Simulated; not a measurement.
Task: BaS (rock salt, Fm-3m) is relaxed with plane-wave PAW LDA. What lattice parameters of the conventional cell result?

Result: a = 6.272 Å.

Task: Is it a metal or does it have a gap at this level?

Result: A gap of 1.91 eV, indirect.

Measured, for comparison: gap (eV) 3.88 [optical gap; below room temperature; 113 K; as given in M J Lucero, T M Henderson, G E Scuseria, Journal of Physics Condensed Matter (2012), arXiv:1111.4515] against 1.91 (no spin–orbit coupling); a (Å) 6.389 [room temperature; as given in M J Lucero, T M Henderson, G E Scuseria, Journal of Physics Condensed Matter (2012), arXiv:1111.4515] against 6.272. The calculation is for a static lattice.

The LDA relaxation kept the symmetry of its start; phonons on a q-mesh show no instability. Spin–orbit coupling is left out wherever it is not named.

Potentials: the later of the program's two PAW sets.
